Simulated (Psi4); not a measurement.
# C3H3NO (oxazole): PBE0/def2-SVP

Aim: the vertical ionisation energy of C3H3NO (oxazole) at PBE0/def2-SVP, from 2 runs. 

The calculation is run with Psi4 1.11.

1 further run of the same task is left out (set aside as unsound or not needed).

**Measured values to compare with.**

From NIST CCCBDB, for the gas: dipole moment 1.5 D.

The runs below are set against these values where they give the same quantity.

## 1. The molecule

C3H3NO: 8 atoms, total charge 0, spin state singlet. As SMILES, `c1cocn1`. The shape is that of a PBE0-D4/def2-TZVP optimisation.

Bond lengths: C1–C2 1.348 Å, C2–O3 1.358 Å, O3–C4 1.344 Å, C1–N5 1.382 Å, C4–N5 1.285 Å, C1–H6 1.078 Å, C2–H7 1.076 Å, C4–H8 1.079 Å. Some angles: C1–C2–O3 107.9°, C2–C1–N5 109.0°, C2–O3–C4 104.3°, O3–C4–N5 114.7°, C1–N5–C4 104.2°, C1–C2–H7 135.2°, O3–C2–H7 117.0°, C2–C1–H6 129.0°, N5–C1–H6 122.1°, O3–C4–H8 116.9°.

## 2. Energy and forces at PBE0/def2-SVP

File calc.dat:

```
memory 1600 mb

molecule {
  C     -0.061900     0.929600     0.395600
  C      1.003400     0.196300     0.014100
  O      0.543600    -0.991000    -0.459600
  C     -0.792200    -0.904500    -0.335200
  N     -1.214100     0.202900     0.162800
  H     -0.086300     1.920900     0.818200
  H      2.069100     0.345200     0.007300
  H     -1.369200    -1.756600    -0.659100
  units angstrom
  symmetry c1
  no_reorient
  no_com
}

set puream true
set e_convergence 1e-09
set d_convergence 1e-08
set scf_type pk
set dft_radial_points 99
set dft_spherical_points 590

result, w = gradient('pbe0/def2-SVP', return_wfn=True)
```

Started as:

```
$ psi4 calc.dat calc.out -n 1
```

calc.out:

```text
[...]
  Running in c1 symmetry.
[...]
  Nuclear repulsion =  164.211462562789649
[...]
  Multiplicity = 1
[...]
  Nalpha       = 18
  Nbeta        = 18
[...]
    Number of basis functions: 85
[...]
   @RKS iter   1:  -245.44676298711568    3.19306e-02   6.61243e-03 DIIS/ADIIS
[...]
   @RKS iter  12:  -245.61512385399072   -6.96332e-12   5.24957e-09 DIIS
[...]
    Orbital Energies [Eh]
    ---------------------
    Doubly Occupied:
       1A    -19.299515     2A    -14.391752     3A    -10.319891
       4A    -10.295338     5A    -10.263957     6A     -1.170438
       7A     -0.948312     8A     -0.792548     9A     -0.653137
      10A     -0.618970    11A     -0.570529    12A     -0.502423
      13A     -0.479038    14A     -0.446683    15A     -0.419978
      16A     -0.344416    17A     -0.306640    18A     -0.271285
[...]
  @RKS Final Energy:  -245.61512385399072
   => Energetics <=
    Nuclear Repulsion Energy =            164.2114625627896487
    One-Electron Energy =                -657.8001553811283202
    Two-Electron Energy =                 272.7106156717906060
    DFT Exchange-Correlation Energy =     -24.7370467074426621
    Empirical Dispersion Energy =           0.0000000000000000
    VV10 Nonlocal Energy =                  0.0000000000000000
    Total Energy =                       -245.6151238539907524
[...]
 Multipole Moments:
 ------------------------------------------------------------------------------------
     Multipole            Electronic (a.u.)      Nuclear  (a.u.)        Total (a.u.)
 ------------------------------------------------------------------------------------
 L = 1.  Multiply by 2.5417464519 to convert [e a0] to [Debye]
 Dipole X            :          5.5882449           -4.9898218            0.5984231
 Dipole Y            :          8.7412773           -8.8246431           -0.0833658
 Dipole Z            :          3.5606777           -3.6354551           -0.0747774
 Magnitude           :                                                    0.6088117
[...]
  -Total Gradient:
     Atom            X                  Y                   Z
    ------   -----------------  -----------------  -----------------
       1        0.008770023915     0.001985139388     0.000273836613
       2       -0.000895474043     0.008642318666     0.003692309656
       3        0.000976837912    -0.003098756317    -0.001336432974
       4       -0.005527975841    -0.001310651167    -0.000222808477
       5        0.000076014465    -0.003974163300    -0.001681521947
       6        0.000042240372    -0.007183884122    -0.003048419130
       7       -0.007434338735    -0.001179297818    -0.000011195318
       8        0.003986979791     0.006117564293     0.002333854047
[...]
```

It took 17 s on 1 thread of Intel Xeon 6975P-C (Granite Rapids), shared host; peak memory 0.81 GiB.

## 3. The doublet cation

File c3h3no.py:

```python
import psi4

psi4.set_memory('1600 MB')
psi4.set_num_threads(1)
psi4.set_output_file('c3h3no.out', False)

m = psi4.geometry("""
1 2
C     -0.061900     0.929600     0.395600
C      1.003400     0.196300     0.014100
O      0.543600    -0.991000    -0.459600
C     -0.792200    -0.904500    -0.335200
N     -1.214100     0.202900     0.162800
H     -0.086300     1.920900     0.818200
H      2.069100     0.345200     0.007300
H     -1.369200    -1.756600    -0.659100
symmetry c1
""")

psi4.set_options({
    'reference': 'uks',
    'puream': True,
    'e_convergence': 1e-09,
    'd_convergence': 1e-08,
    'scf_type': 'pk',
    'dft_radial_points': 99,
    'dft_spherical_points': 590,
    'maxiter': 100,
})

e_tot, wfn = psi4.gradient("pbe0/def2-SVP", return_wfn=True)
psi4.oeprop(wfn, "QUADRUPOLE", "LOWDIN_CHARGES", "DIPOLE", title="PBE0")
print('gradient / Eh bohr^-1')
print(e_tot.np.round(6))
print(f'energy = {wfn.energy():.10f} Eh')
```

Started as:

```
$ python c3h3no.py
```

c3h3no.out:

```text
[...]
  Running in c1 symmetry.
[...]
  Nuclear repulsion =  164.211462562789649
[...]
  Multiplicity = 2
[...]
  Nalpha       = 18
  Nbeta        = 17
[...]
    Number of basis functions: 85
[...]
   @UKS iter   1:  -245.17354864457712    3.05145e-01   4.81512e-03 DIIS/ADIIS
[...]
   @UKS iter  18:  -245.25493002788971   -1.33582e-12   3.01508e-09 DIIS
[...]
   @S^2 Observed:                7.604255940E-01
[...]
    Orbital Energies [Eh]
    ---------------------
    Alpha Occupied:
       1A    -19.565916     2A    -14.661887     3A    -10.615500
       4A    -10.614862     5A    -10.568470     6A     -1.453258
       7A     -1.230101     8A     -1.092138     9A     -0.934843
      10A     -0.897484    11A     -0.838583    12A     -0.785627
      13A     -0.747923    14A     -0.713789    15A     -0.688491
      16A     -0.615346    17A     -0.580996    18A     -0.563099
    Alpha Virtual:
      19A     -0.287680    20A     -0.224131    21A     -0.113560
      22A     -0.105407    23A     -0.081307    24A     -0.059906
      25A     -0.047801    26A     -0.003929    27A      0.076673
[...]
  @UKS Final Energy:  -245.25493002788971
   => Energetics <=
    Nuclear Repulsion Energy =            164.2114625627896487
    One-Electron Energy =                -647.8124346980990822
    Two-Electron Energy =                 262.8347754707928061
    DFT Exchange-Correlation Energy =     -24.4887333633731004
    Empirical Dispersion Energy =           0.0000000000000000
    VV10 Nonlocal Energy =                  0.0000000000000000
    Total Energy =                       -245.2549300278897704
[...]
  -Total Gradient:
     Atom            X                  Y                   Z
    ------   -----------------  -----------------  -----------------
       1        0.095169462195    -0.013956289328    -0.012173661968
       2       -0.037815201946     0.070557257815     0.032414685270
       3       -0.021813885860    -0.017931949787    -0.006147363024
       4       -0.011668038038     0.016914882441     0.007924937156
       5       -0.018032523680    -0.051564717744    -0.020704045262
       6        0.000193525480    -0.010676281105    -0.004545566121
       7       -0.012838853467    -0.002727275694    -0.000310155002
       8        0.006799982610     0.009382580467     0.003540754135
[...]
 Multipole Moments:
 ------------------------------------------------------------------------------------
     Multipole            Electronic (a.u.)      Nuclear  (a.u.)        Total (a.u.)
 ------------------------------------------------------------------------------------
 L = 1.  Multiply by 2.5417464519 to convert [e a0] to [Debye]
 Dipole X            :          0.0285377            0.8217875            0.8503252
 Dipole Y            :         -0.5563313            0.8734873            0.3171560
 Dipole Z            :         -0.2381830            0.3168133            0.0786303
 Magnitude           :                                                    0.9109466
 L = 2.  Multiply by 1.3450342976 to convert [e a0^2] to [Debye ang]
 Quadrupole XX       :       -117.2382094          101.7272609          -15.5109485
 Quadrupole XY       :         -1.8923660            6.1367199            4.2443539
[...]
```

Standard output:

```text
gradient / Eh bohr^-1
[[ 0.095169 -0.013956 -0.012174]
 [-0.037815  0.070557  0.032415]
 [-0.021814 -0.017932 -0.006147]
 [-0.011668  0.016915  0.007925]
 [-0.018033 -0.051565 -0.020704]
 [ 0.000194 -0.010676 -0.004546]
 [-0.012839 -0.002727 -0.00031 ]
 [ 0.0068    0.009383  0.003541]]
energy = -245.2549300279 Eh
```

Wall time 30 s (1 thread of Intel Xeon 6975P-C (Granite Rapids), shared host); peak memory 0.81 GiB.

## 4. What came out

Level: PBE0/def2-SVP.

| quantity | value |
| --- | --- |
| singlet C3H3NO: total energy | -245.61512 Eh |
| singlet C3H3NO: dipole moment | 1.55 D |
| singlet C3H3NO: HOMO energy | -7.38 eV |
| singlet C3H3NO: LUMO energy | 0.02 eV |
| singlet C3H3NO: HOMO–LUMO gap | 7.40 eV |
| singlet C3H3NO: largest force on an atom | 0.485 eV/Å |
| doublet cation: total energy | -245.25493 Eh |
| doublet cation: HOMO energy (highest over α and β) | -15.30 eV |
| doublet cation: LUMO energy (lowest over α and β) | -12.19 eV |
| doublet cation: ⟨S²⟩ | 0.760 |
| doublet cation: largest force on an atom | 4.986 eV/Å |
| vertical ionisation energy (to the doublet cation) | 9.801 eV |

What this shows: Removing an electron at fixed nuclei costs 9.80 eV (946 kJ/mol). The largest force (singlet C3H3NO) is 0.49 eV/Å: the shape isn't a stationary point for this species at this level. −ε(HOMO) before ionisation, 7.38 eV, is 2.42 eV below this ionisation energy. At PBE0/def2-SVP: The measured dipole moment is 1.50 D (NIST CCCBDB); the computed value is 0.05 D (3 %) too high.
